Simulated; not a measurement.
SbSI (Pnma, No. 62): properties by level of theory

Reference values: band gap 1.88 eV (measured, temperature not stated, not corrected to a static lattice, indirect; as tabulated in Butler et al. (2014), arXiv:1412.6929).

```json
[
 {"level (code)": "LDA", "cohesive energy (eV/atom)": "3.48", "band gap (eV)": "1.44"},
 {"level (code)": "PBEsol", "cohesive energy (eV/atom)": "3.02", "band gap (eV)": "1.51"},
 {"level (code)": "HSE06", "cohesive energy (eV/atom)": "2.50", "band gap (eV)": "2.36"}
]
```

Computed values are for a static lattice. Levels without +SOC have no spin–orbit coupling; where heavier elements are present it shifts gaps, mostly down, and can invert bands.  LDA: LDA has no dispersion term either, though it tends to give short spacings of layers, chains or molecules. PBEsol, HSE06: the cell comes from a level without a dispersion term, which matters for the spacing of layers, chains or molecules. Each level is taken at its own relaxed cell. Cutoffs and k meshes differ between the levels. The program's density-functional and Hartree–Fock values are scalar-relativistic unless marked +SOC, with PAW data made under PBE.

Caveats: LDA has no dispersion term either, though it tends to give short spacings of layers, chains or molecules (LDA); the cell comes from a level without a dispersion term, which matters for the spacing of layers, chains or molecules (PBEsol, HSE06). The program's density-functional and Hartree–Fock values are scalar-relativistic unless marked +SOC, with PAW data made under PBE.

Unless a cell is named, each level is at its own relaxed cell (LDA 27.58, PBEsol 28.99, HSE06 32.87 Å³/atom).

Free atoms are spin-polarised, in the lowest state found; at levels without +SOC their spin–orbit coupling is left out.

Static lattice: no zero-point or thermal effects.

The program is a first-principles code.
